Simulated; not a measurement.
# SiP+ (triplet): PBE0, B3LYP over a scan of the distance Si1–P2, 6-31G, part 2 of 2

Gaussian basis; 6-31G, all electrons in the functionals. Earlier steps stand in the parts before.

**12. PBE0, 7.515 Å**

Contents of in.yaml:

```yaml
crystal:
  periodic: [false, false, false]
  atoms:
    - {symbol: Si, position_ang: [0.000000, 0.000000, 0.000000]}
    - {symbol: P, position_ang: [0.000000, 0.000000, 7.515000]}
basis:
  gaussian: {orbitals: 6-31G}
total_charge: 1
magnetization: {spin_polarized: true, initial_magnetization: 2}
hamiltonian: {xc: {name: PBE0}}
output: {forces: true, orbitals: {seedname: orbitals}}
```

On the command line:

```
$ dft run in.yaml --threads 1 --pin off --events-out ev --progress --plain --max-ram 2393MiB
```

The log of the run, cut to the lines that bear on the results:

```text
Functional definition: PBE0
  name "PBE0"
  cite "Adamo & Barone, J. Chem. Phys. 110, 6158 (1999) doi:10.1063/1.478522"
  cite "Perdew, Burke & Ernzerhof, Phys. Rev. Lett. 77, 3865 (1996) doi:10.1103/PhysRevLett.77.3865"
  parent pbe
[...]
280 factors; integrals over basis functions are off by at most 1.8e-4 eV
[...]
mean field -17144.30370154 eV, -630.0415402051 hartree, gradient 3.8e-10 eV, S^2 3.000064; 11 other end points of the search recorded, 0 dependent functions left out
[...]
reference -17144.30373278 eV, -630.0415413531 hartree; 15, 13 occupied and 11, 13 virtual orbitals, 280 factors
Total energy: -17144.30373278 eV, -630.0415413531 hartree
Atom 0 at     0.000000     0.000000     0.000000 Å, force    -0.000000     0.000000    -0.024702 eV/Å
Atom 1 at     0.000000     0.000000     7.515000 Å, force     0.000000    -0.000000     0.024702 eV/Å
Dipole moment:    -0.000000    -0.000000    -2.501995 e Å
```

Wall time 21 s (1 thread of Arm Neoverse V2, shared host).

From the report: ⟨S²⟩ of the determinant 3.000 (pure triplet: 2.00). The determinant is far from a pure spin state, so its energy mixes those of several spin states (harmless only where they are near-degenerate, as at dissociation).

From 2.217 Å: +42.1 kcal/mol.

The fields below are evaluated on a grid from the run's orbitals.

Frontier orbitals at PBE0/6-31G (alpha spin), with the share of their density that lies nearest to each atom:

| orbital | energy (eV) | lies on |
| --- | --- | --- |
| HOMO | -10.23 | P2 82 %; Si1 18 % |
| LUMO | -9.75 | Si1 82 %; P2 18 % |

ELF in a plane through or near 2 of the atoms.

Ten even steps from ' ' (0.00) to '@' (0.99):
```
                                                        
                                          ....          
                                      ..::----::..      
    ..::::....::::..                ..--==++++==::..    
    --==--::::--==--                ..==++****++--..    
  ::**####++++##%%**..              --++##%%%%##++--    
  ==%%@@%%++++%%@@%%==            ..==##%%%%%%%%##==    
  **@@@@%%....%%@@@@**..          ..++%%%%++++%%%%++..  
..##@@@@++::--++@@@@%%..          ::**%%**....**%%**..  
..%%@@@@==##**--@@@@%%::          ::**%%==++++==%%**::  
..%%@@@@==##**--@@@@%%::          ::**%%==++++==%%**::  
..##@@@@++----++@@@@%%..          ::**%%**::::**%%**..  
  **@@@@%%..::%%@@@@**..          ..++%%%%====%%%%++..  
  ==%%@@%%++++%%@@%%==            ..==##%%%%%%%%##==    
  ..######++++##%%##..              --++##%%%%##++--    
    --==--::::--==--                ..==++****++--..    
    ..::::....::--..                ..--==++++==::..    
                                      ..::----::..      
                                          ....          
                                                        
```
The map spans 12.7 Å across and 5.2 Å up, centred on the molecule. Atoms in the plane (x, y in Å): Si1 (-3.8, 0.0), P2 (3.8, 0.0).

On the surface of density 0.002 e/bohr³ the electrostatic potential runs from 2.77 V near P2 to 8.32 V near Si1.

The spin density lies nearest to P2 75 %; Si1 25 % (beta excess).

**13. B3LYP, 1.756 Å**

Contents of in.yaml:

```yaml
crystal:
  periodic: [false, false, false]
  atoms:
    - {symbol: Si, position_ang: [0.000000, 0.000000, 0.000000]}
    - {symbol: P, position_ang: [0.000000, 0.000000, 1.756000]}
basis:
  gaussian: {orbitals: 6-31G}
total_charge: 1
magnetization: {spin_polarized: true, initial_magnetization: 2}
hamiltonian: {xc: {name: B3LYP}}
```

Same command.

The log of the run, cut to the lines that bear on the results:

```text
Functional definition: B3LYP
  name "B3LYP"
  cite "Stephens, Devlin, Chabalowski & Frisch, J. Phys. Chem. 98, 11623 (1994) doi:10.1021/j100096a001"
  cite "Becke, Phys. Rev. A 38, 3098 (1988) doi:10.1103/PhysRevA.38.3098"
  cite "Lee, Yang & Parr, Phys. Rev. B 37, 785 (1988) doi:10.1103/PhysRevB.37.785"
  cite "Vosko, Wilk & Nusair, Can. J. Phys. 58, 1200 (1980) doi:10.1139/p80-159"
[...]
280 factors; integrals over basis functions are off by at most 8.9e-5 eV
[...]
mean field -17151.13579226 eV, -630.2926149083 hartree, gradient 4.2e-5 eV, S^2 2.002239; 2 other end points of the search recorded, 0 dependent functions left out
reference -17151.13596592 eV, -630.2926212899 hartree; 15, 13 occupied and 11, 13 virtual orbitals, 280 factors
Total energy: -17151.13596592 eV, -630.2926212899 hartree
```

It took 0.84 s on 1 thread of Arm Neoverse V2, shared host.

From the report: ⟨S²⟩ of the determinant 2.002 (pure triplet: 2.00).

**14. B3LYP, 1.992 Å**

in.yaml: that of step 13 with these lines changed.

```diff
@@ -4,3 +4,3 @@
     - {symbol: Si, position_ang: [0.000000, 0.000000, 0.000000]}
-    - {symbol: P, position_ang: [0.000000, 0.000000, 1.756000]}
+    - {symbol: P, position_ang: [0.000000, 0.000000, 1.992000]}
 basis:
```

The command is unchanged.

The log of the run, cut to the lines that bear on the results:

```text
Functional definition: B3LYP
  name "B3LYP"
  cite "Stephens, Devlin, Chabalowski & Frisch, J. Phys. Chem. 98, 11623 (1994) doi:10.1021/j100096a001"
  cite "Becke, Phys. Rev. A 38, 3098 (1988) doi:10.1103/PhysRevA.38.3098"
  cite "Lee, Yang & Parr, Phys. Rev. B 37, 785 (1988) doi:10.1103/PhysRevB.37.785"
  cite "Vosko, Wilk & Nusair, Can. J. Phys. 58, 1200 (1980) doi:10.1139/p80-159"
[...]
280 factors; integrals over basis functions are off by at most 1.2e-4 eV
[...]
mean field -17153.38783855 eV, -630.3753760829 hartree, gradient 4.9e-6 eV, S^2 2.004686; 6 other end points of the search recorded, 0 dependent functions left out
reference -17153.38801460 eV, -630.3753825527 hartree; 15, 13 occupied and 11, 13 virtual orbitals, 280 factors
Total energy: -17153.38801460 eV, -630.3753825527 hartree
```

Run time: 1.7 s. Hardware: 1 thread of Arm Neoverse V2, shared host.

From the report: ⟨S²⟩ of the determinant 2.005 (pure triplet: 2.00).

**15. B3LYP, 2.217 Å**

in.yaml: that of step 14 with these lines changed.

```diff
@@ -4,3 +4,3 @@
     - {symbol: Si, position_ang: [0.000000, 0.000000, 0.000000]}
-    - {symbol: P, position_ang: [0.000000, 0.000000, 1.992000]}
+    - {symbol: P, position_ang: [0.000000, 0.000000, 2.216600]}
 basis:
```

Same command.

The log of the run, cut to the lines that bear on the results:

```text
Functional definition: B3LYP
  name "B3LYP"
  cite "Stephens, Devlin, Chabalowski & Frisch, J. Phys. Chem. 98, 11623 (1994) doi:10.1021/j100096a001"
  cite "Becke, Phys. Rev. A 38, 3098 (1988) doi:10.1103/PhysRevA.38.3098"
  cite "Lee, Yang & Parr, Phys. Rev. B 37, 785 (1988) doi:10.1103/PhysRevB.37.785"
  cite "Vosko, Wilk & Nusair, Can. J. Phys. 58, 1200 (1980) doi:10.1139/p80-159"
[...]
280 factors; integrals over basis functions are off by at most 1.2e-4 eV
[...]
mean field -17154.05638983 eV, -630.3999448894 hartree, gradient 3.8e-6 eV, S^2 2.001992; 4 other end points of the search recorded, 0 dependent functions left out
reference -17154.05656305 eV, -630.3999512548 hartree; 15, 13 occupied and 11, 13 virtual orbitals, 280 factors
Total energy: -17154.05656305 eV, -630.3999512548 hartree
```

It took 1.5 s on 1 thread of Arm Neoverse V2, shared host.

From the report: ⟨S²⟩ of the determinant 2.002 (pure triplet: 2.00).

**16. B3LYP, 2.390 Å**

in.yaml: that of step 15 with these lines changed.

```diff
@@ -4,3 +4,3 @@
     - {symbol: Si, position_ang: [0.000000, 0.000000, 0.000000]}
-    - {symbol: P, position_ang: [0.000000, 0.000000, 2.216600]}
+    - {symbol: P, position_ang: [0.000000, 0.000000, 2.390000]}
 basis:
```

The command is unchanged.

The log of the run, cut to the lines that bear on the results:

```text
Functional definition: B3LYP
  name "B3LYP"
  cite "Stephens, Devlin, Chabalowski & Frisch, J. Phys. Chem. 98, 11623 (1994) doi:10.1021/j100096a001"
  cite "Becke, Phys. Rev. A 38, 3098 (1988) doi:10.1103/PhysRevA.38.3098"
  cite "Lee, Yang & Parr, Phys. Rev. B 37, 785 (1988) doi:10.1103/PhysRevB.37.785"
  cite "Vosko, Wilk & Nusair, Can. J. Phys. 58, 1200 (1980) doi:10.1139/p80-159"
[...]
280 factors; integrals over basis functions are off by at most 1.6e-4 eV
[...]
mean field -17154.19736827 eV, -630.4051257514 hartree, gradient 1.6e-5 eV, S^2 2.003058; 1 other end points of the search recorded, 0 dependent functions left out
reference -17154.19754581 eV, -630.4051322758 hartree; 15, 13 occupied and 11, 13 virtual orbitals, 280 factors
Total energy: -17154.19754581 eV, -630.4051322758 hartree
```

Run time: 0.66 s. Hardware: 1 thread of Arm Neoverse V2, shared host.

From the report: ⟨S²⟩ of the determinant 2.003 (pure triplet: 2.00).

From 2.217 Å: -3.3 kcal/mol.

**17. B3LYP, 2.728 Å**

in.yaml: that of step 16 with these lines changed.

```diff
@@ -4,3 +4,3 @@
     - {symbol: Si, position_ang: [0.000000, 0.000000, 0.000000]}
-    - {symbol: P, position_ang: [0.000000, 0.000000, 2.390000]}
+    - {symbol: P, position_ang: [0.000000, 0.000000, 2.728000]}
 basis:
```

Same command.

The log of the run, cut to the lines that bear on the results:

```text
Functional definition: B3LYP
  name "B3LYP"
  cite "Stephens, Devlin, Chabalowski & Frisch, J. Phys. Chem. 98, 11623 (1994) doi:10.1021/j100096a001"
  cite "Becke, Phys. Rev. A 38, 3098 (1988) doi:10.1103/PhysRevA.38.3098"
  cite "Lee, Yang & Parr, Phys. Rev. B 37, 785 (1988) doi:10.1103/PhysRevB.37.785"
  cite "Vosko, Wilk & Nusair, Can. J. Phys. 58, 1200 (1980) doi:10.1139/p80-159"
[...]
280 factors; integrals over basis functions are off by at most 1.6e-4 eV
[...]
mean field -17153.82402455 eV, -630.3914056228 hartree, gradient 3.7e-5 eV, S^2 2.014486; 3 other end points of the search recorded, 0 dependent functions left out
reference -17153.82420708 eV, -630.3914123304 hartree; 15, 13 occupied and 11, 13 virtual orbitals, 280 factors
Total energy: -17153.82420708 eV, -630.3914123304 hartree
```

Run time: 0.78 s. Hardware: 1 thread of Arm Neoverse V2, shared host.

From the report: ⟨S²⟩ of the determinant 2.014 (pure triplet: 2.00).

From 2.217 Å: +5.4 kcal/mol.

**18. B3LYP, 3.135 Å**

in.yaml: that of step 17 with these lines changed.

```diff
@@ -4,3 +4,3 @@
     - {symbol: Si, position_ang: [0.000000, 0.000000, 0.000000]}
-    - {symbol: P, position_ang: [0.000000, 0.000000, 2.728000]}
+    - {symbol: P, position_ang: [0.000000, 0.000000, 3.135000]}
 basis:
```

The command is unchanged.

The log of the run, cut to the lines that bear on the results:

```text
Functional definition: B3LYP
  name "B3LYP"
  cite "Stephens, Devlin, Chabalowski & Frisch, J. Phys. Chem. 98, 11623 (1994) doi:10.1021/j100096a001"
  cite "Becke, Phys. Rev. A 38, 3098 (1988) doi:10.1103/PhysRevA.38.3098"
  cite "Lee, Yang & Parr, Phys. Rev. B 37, 785 (1988) doi:10.1103/PhysRevB.37.785"
  cite "Vosko, Wilk & Nusair, Can. J. Phys. 58, 1200 (1980) doi:10.1139/p80-159"
[...]
280 factors; integrals over basis functions are off by at most 1.2e-4 eV
[...]
mean field -17153.12665860 eV, -630.3657778968 hartree, gradient 9.0e-6 eV, S^2 2.173160; 2 other end points of the search recorded, 0 dependent functions left out
reference -17153.12684588 eV, -630.3657847791 hartree; 15, 13 occupied and 11, 13 virtual orbitals, 280 factors
Total energy: -17153.12684588 eV, -630.3657847791 hartree
```

It took 0.9 s on 1 thread of Arm Neoverse V2, shared host.

From the report: ⟨S²⟩ of the determinant 2.173 (pure triplet: 2.00).

From 2.217 Å: +21.4 kcal/mol.

**19. B3LYP, 3.504 Å**

in.yaml: that of step 18 with these lines changed.

```diff
@@ -4,3 +4,3 @@
     - {symbol: Si, position_ang: [0.000000, 0.000000, 0.000000]}
-    - {symbol: P, position_ang: [0.000000, 0.000000, 3.135000]}
+    - {symbol: P, position_ang: [0.000000, 0.000000, 3.504000]}
 basis:
```

Launched as before.

The log of the run, cut to the lines that bear on the results:

```text
Functional definition: B3LYP
  name "B3LYP"
  cite "Stephens, Devlin, Chabalowski & Frisch, J. Phys. Chem. 98, 11623 (1994) doi:10.1021/j100096a001"
  cite "Becke, Phys. Rev. A 38, 3098 (1988) doi:10.1103/PhysRevA.38.3098"
  cite "Lee, Yang & Parr, Phys. Rev. B 37, 785 (1988) doi:10.1103/PhysRevB.37.785"
  cite "Vosko, Wilk & Nusair, Can. J. Phys. 58, 1200 (1980) doi:10.1139/p80-159"
[...]
280 factors; integrals over basis functions are off by at most 1.6e-4 eV
[...]
mean field -17152.71361323 eV, -630.3505987593 hartree, gradient 6.1e-6 eV, S^2 2.672038; 19 other end points of the search recorded, 0 dependent functions left out
reference -17152.71380842 eV, -630.3506059326 hartree; 15, 13 occupied and 11, 13 virtual orbitals, 280 factors
Total energy: -17152.71380842 eV, -630.3506059326 hartree
```

Wall time 4.9 s (1 thread of Arm Neoverse V2, shared host).

From the report: ⟨S²⟩ of the determinant 2.672 (pure triplet: 2.00). The determinant is far from a pure spin state, so its energy mixes those of several spin states (harmless only where they are near-degenerate, as at dissociation).

From 2.217 Å: +31.0 kcal/mol.

**20. B3LYP, 4.157 Å**

in.yaml: that of step 19 with these lines changed.

```diff
@@ -4,3 +4,3 @@
     - {symbol: Si, position_ang: [0.000000, 0.000000, 0.000000]}
-    - {symbol: P, position_ang: [0.000000, 0.000000, 3.504000]}
+    - {symbol: P, position_ang: [0.000000, 0.000000, 4.157000]}
 basis:
```

The command is unchanged.

The log of the run, cut to the lines that bear on the results:

```text
Functional definition: B3LYP
  name "B3LYP"
  cite "Stephens, Devlin, Chabalowski & Frisch, J. Phys. Chem. 98, 11623 (1994) doi:10.1021/j100096a001"
  cite "Becke, Phys. Rev. A 38, 3098 (1988) doi:10.1103/PhysRevA.38.3098"
  cite "Lee, Yang & Parr, Phys. Rev. B 37, 785 (1988) doi:10.1103/PhysRevB.37.785"
  cite "Vosko, Wilk & Nusair, Can. J. Phys. 58, 1200 (1980) doi:10.1139/p80-159"
[...]
280 factors; integrals over basis functions are off by at most 1.8e-4 eV
[...]
mean field -17152.42272060 eV, -630.3399086524 hartree, gradient 2.5e-6 eV, S^2 2.996296; 17 other end points of the search recorded, 0 dependent functions left out
reference -17152.42292798 eV, -630.3399162736 hartree; 15, 13 occupied and 11, 13 virtual orbitals, 280 factors
Total energy: -17152.42292798 eV, -630.3399162736 hartree
```

Wall time 9 s (1 thread of Arm Neoverse V2, shared host).

From the report: ⟨S²⟩ of the determinant 2.996 (pure triplet: 2.00). The determinant is far from a pure spin state, so its energy mixes those of several spin states (harmless only where they are near-degenerate, as at dissociation).

From 2.217 Å: +37.7 kcal/mol.

**21. B3LYP, 4.793 Å**

in.yaml: that of step 20 with these lines changed.

```diff
@@ -4,3 +4,3 @@
     - {symbol: Si, position_ang: [0.000000, 0.000000, 0.000000]}
-    - {symbol: P, position_ang: [0.000000, 0.000000, 4.157000]}
+    - {symbol: P, position_ang: [0.000000, 0.000000, 4.793000]}
 basis:
```

Same command.

The log of the run, cut to the lines that bear on the results:

```text
Functional definition: B3LYP
  name "B3LYP"
  cite "Stephens, Devlin, Chabalowski & Frisch, J. Phys. Chem. 98, 11623 (1994) doi:10.1021/j100096a001"
  cite "Becke, Phys. Rev. A 38, 3098 (1988) doi:10.1103/PhysRevA.38.3098"
  cite "Lee, Yang & Parr, Phys. Rev. B 37, 785 (1988) doi:10.1103/PhysRevB.37.785"
  cite "Vosko, Wilk & Nusair, Can. J. Phys. 58, 1200 (1980) doi:10.1139/p80-159"
[...]
280 factors; integrals over basis functions are off by at most 2.9e-4 eV
[...]
mean field -17152.29962375 eV, -630.3353849266 hartree, gradient 5.4e-6 eV, S^2 2.999689; 10 other end points of the search recorded, 0 dependent functions left out
reference -17152.29984096 eV, -630.3353929091 hartree; 15, 13 occupied and 11, 13 virtual orbitals, 280 factors
Total energy: -17152.29984096 eV, -630.3353929091 hartree
```

Wall time 4.6 s (1 thread of Arm Neoverse V2, shared host).

From the report: ⟨S²⟩ of the determinant 3.000 (pure triplet: 2.00). The determinant is far from a pure spin state, so its energy mixes those of several spin states (harmless only where they are near-degenerate, as at dissociation).

From 2.217 Å: +40.5 kcal/mol.

**22. B3LYP, 5.978 Å**

in.yaml: that of step 21 with these lines changed.

```diff
@@ -4,3 +4,3 @@
     - {symbol: Si, position_ang: [0.000000, 0.000000, 0.000000]}
-    - {symbol: P, position_ang: [0.000000, 0.000000, 4.793000]}
+    - {symbol: P, position_ang: [0.000000, 0.000000, 5.978000]}
 basis:
```

The command is unchanged.

The log of the run, cut to the lines that bear on the results:

```text
Functional definition: B3LYP
  name "B3LYP"
  cite "Stephens, Devlin, Chabalowski & Frisch, J. Phys. Chem. 98, 11623 (1994) doi:10.1021/j100096a001"
  cite "Becke, Phys. Rev. A 38, 3098 (1988) doi:10.1103/PhysRevA.38.3098"
  cite "Lee, Yang & Parr, Phys. Rev. B 37, 785 (1988) doi:10.1103/PhysRevB.37.785"
  cite "Vosko, Wilk & Nusair, Can. J. Phys. 58, 1200 (1980) doi:10.1139/p80-159"
[...]
280 factors; integrals over basis functions are off by at most 2.8e-4 eV
[...]
mean field -17152.24335343 eV, -630.3333170303 hartree, gradient 9.6e-7 eV, S^2 3.000340; 17 other end points of the search recorded, 0 dependent functions left out
reference -17152.24358771 eV, -630.3333256400 hartree; 15, 13 occupied and 11, 13 virtual orbitals, 280 factors
Total energy: -17152.24358771 eV, -630.3333256400 hartree
```

It took 17 s on 1 thread of Arm Neoverse V2, shared host.

From the report: ⟨S²⟩ of the determinant 3.000 (pure triplet: 2.00). The determinant is far from a pure spin state, so its energy mixes those of several spin states (harmless only where they are near-degenerate, as at dissociation).

From 2.217 Å: +41.8 kcal/mol.

**23. B3LYP, 7.515 Å**

in.yaml: that of step 22 with these lines changed.

```diff
@@ -4,3 +4,3 @@
     - {symbol: Si, position_ang: [0.000000, 0.000000, 0.000000]}
-    - {symbol: P, position_ang: [0.000000, 0.000000, 5.978000]}
+    - {symbol: P, position_ang: [0.000000, 0.000000, 7.515000]}
 basis:
```

The command is unchanged.

The log of the run, cut to the lines that bear on the results:

```text
Functional definition: B3LYP
  name "B3LYP"
  cite "Stephens, Devlin, Chabalowski & Frisch, J. Phys. Chem. 98, 11623 (1994) doi:10.1021/j100096a001"
  cite "Becke, Phys. Rev. A 38, 3098 (1988) doi:10.1103/PhysRevA.38.3098"
  cite "Lee, Yang & Parr, Phys. Rev. B 37, 785 (1988) doi:10.1103/PhysRevB.37.785"
  cite "Vosko, Wilk & Nusair, Can. J. Phys. 58, 1200 (1980) doi:10.1139/p80-159"
[...]
280 factors; integrals over basis functions are off by at most 1.8e-4 eV
[...]
mean field -17152.28615298 eV, -630.3348898850 hartree, gradient 1.6e-6 eV, S^2 3.000308; 15 other end points of the search recorded, 0 dependent functions left out
reference -17152.28640844 eV, -630.3348992730 hartree; 15, 13 occupied and 11, 13 virtual orbitals, 280 factors
Total energy: -17152.28640844 eV, -630.3348992730 hartree
```

Wall time 29 s (1 thread of Arm Neoverse V2, shared host).

From the report: ⟨S²⟩ of the determinant 3.000 (pure triplet: 2.00). The determinant is far from a pure spin state, so its energy mixes those of several spin states (harmless only where they are near-degenerate, as at dissociation).

From 2.217 Å: +40.8 kcal/mol.

**24. The comparison**

The yardstick is full CI for this spin, exact in this basis with these frozen cores. It comes from earlier runs at the same points. Energies in kcal/mol, counted from 2.217 Å; blanks weren't run or aren't comparable.

| level | 1.756 Å | 1.992 Å | 2.217 Å | 2.390 Å | 2.728 Å | 3.135 Å | 3.504 Å | 4.157 Å | 4.793 Å | 5.978 Å | 7.515 Å |
| --- | --- | --- | --- | --- | --- | --- | --- | --- | --- | --- | --- |
| FCI | 69.3 | 12.5 | 0.0 | -3.3 | 0.8 | 10.9 | 18.0 | 24.2 | 26.0 | 27.1 | 27.3 |
| PBE0 | 65.3 | 14.6 | 0.0 | -2.5 | 7.5 | 23.5 | 31.7 | 38.0 | 41.0 | 42.7 | 42.1 |
| B3LYP | 67.4 | 15.4 | 0.0 | -3.3 | 5.4 | 21.4 | 31.0 | 37.7 | 40.5 | 41.8 | 40.8 |

Largest miss and mean time a point (FCI took 11 s a point; shared hosts):

| level | largest miss (kcal/mol) | where | time a point |
| --- | --- | --- | --- |
| PBE0 | +15.6 | 5.978 Å | 6 s |
| B3LYP | +14.7 | 5.978 Å | 6.4 s |

**25. Summary of results**

The summary covers parts 1 to 2.

```
             quantity                     value
span of the FCI curve             72.6 kcal/mol
   largest miss, PBE0  +15.6 kcal/mol (5.978 Å)
  largest miss, B3LYP  +14.7 kcal/mol (5.978 Å)
```

Of the functionals, B3LYP keep the smallest largest miss at the points compared (at most 14.7 kcal/mol) and PBE0 strays most (15.6 kcal/mol, at 5.978 Å). PBE0, B3LYP clearly break the spin symmetry at some points (⟨S²⟩ up to 1.00 above the pure value), so energy there is bought with a mixed spin. Functionals and the yardstick converge differently with the basis, so part of each miss in 6-31G is the basis.
